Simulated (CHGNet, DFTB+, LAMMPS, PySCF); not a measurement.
## Equilibrium lattice constant a of diamond: levels of theory against measurement

Reference value: 3.553 Å (measured, static lattice: zero-point anharmonic expansion removed, sources range from 3.543 to 3.555; as tabulated in Mejia-Rodriguez and Trickey (2018), arXiv:1807.09216).

Q: What do ReaxFF Fe_O_C_H, LCBOP C.lcbop, DFTB cp2k-nonscc, CHGNet-r²SCAN, Hartree–Fock, MP2 give, and how far is each from the reference?

A: 
| level (code) | value (Å) | error (%) |
|---|---|---|
| ReaxFF Fe_O_C_H (LAMMPS) | 3.622 | +1.94 |
| LCBOP C.lcbop (LAMMPS) | 3.565 | +0.34 |
| DFTB cp2k-nonscc (DFTB+) | 3.569 | +0.45 |
| CHGNet-r²SCAN (CHGNet) | 3.559 | +0.17 |
| Hartree–Fock (PySCF) | 3.557 ± 0.02 | +0.11 |
| MP2 (PySCF) | 3.547 ± 0.02 | -0.17 |

Leaving aside ReaxFF Fe_O_C_H, LCBOP C.lcbop, which can be fitted to such values or carry a doubt: Nearest, and too close to rank with a margin of 0.28 % (twice that across the reference) picked here for doubts on the reference and the settings: Hartree–Fock (+0.11 %), MP2 (-0.17 %), CHGNet-r²SCAN (+0.17 %). Farthest off by the printed values: DFTB cp2k-nonscc (+0.45 %), but the ± 0.02 Å on Hartree–Fock and MP2 is larger than this miss, so its place behind those two is not settled. Within 2 %: DFTB cp2k-nonscc, CHGNet-r²SCAN, Hartree–Fock, MP2. Of the first-principles levels, both Hartree–Fock and MP2 would do here.

A ± on a computed value is a rough bar: the spread of its extrapolation, a floor set from checks against published values, or a statistical error. DFTB cp2k-nonscc: this tight-binding set is not self-consistent in the charges.

Empirical potentials (LCBOP C.lcbop, ReaxFF Fe_O_C_H) are fitted to chosen data, which need not cover the solid at hand: agreement can be built in, and what lay outside the fit can be far off. Machine-learned potentials (CHGNet-r²SCAN) are trained on DFT data, which may include these solids.

Differences are worked out from the printed values.
